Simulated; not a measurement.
BaS (rock salt): measured values beside static-lattice DFT from the program (plane waves, PAW), each functional on its own relaxed cell.

Basis and source of the measured values:
- a, V: room temperature; as given in M J Lucero, T M Henderson, G E Scuseria, Journal of Physics Condensed Matter (2012), arXiv:1111.4515
- gap: optical gap; below room temperature; 113 K; as given in M J Lucero, T M Henderson, G E Scuseria, Journal of Physics Condensed Matter (2012), arXiv:1111.4515
- ω_TO: temperature not stated; as given in S. C. Rakesh Roshan, N. Yedukondalu, Rajmohan Muthaiah et al., ACS Applied Energy Materials (2021), arXiv:2110.13857
- ΔH_f: room temperature; 298 K; as given in Yubo Zhang, Daniil A. Kitchaev, Julia Yang et al., npj Computational Materials (2018), doi:10.1038/s41524-018-0065-z

```csv
quantity,measured,HSE06,LDA,PBE,r²SCAN
a (Å),6.389,6.408,6.271,6.429,6.425
V (Å³/atom),32.60,32.89,30.83,33.21,33.16
gap (eV),3.88,3.13,1.91,2.23,2.58
ω_TO (cm⁻¹),150,–,151,135,146
ΔH_f (eV/atom),-2.38,–,-2.19,-2.13,-2.43
gap with spin–orbit coupling (eV),3.88,–,–,2.19,2.54
```

Where the basis is not the static lattice, differences also hold thermal and zero-point effects, which the calculations leave out.

All cells were relaxed under the symmetry of their starts (and spin orders); stability against distortions was not tested throughout. Scalar-relativistic: spin–orbit coupling is off unless named, which matters more the heavier the elements.

Potentials: the later of the program's two PAW sets.

The program is a plane-wave DFT code.

Formation energies count from the lowest solids of the elements computed at the same level, not from gases.
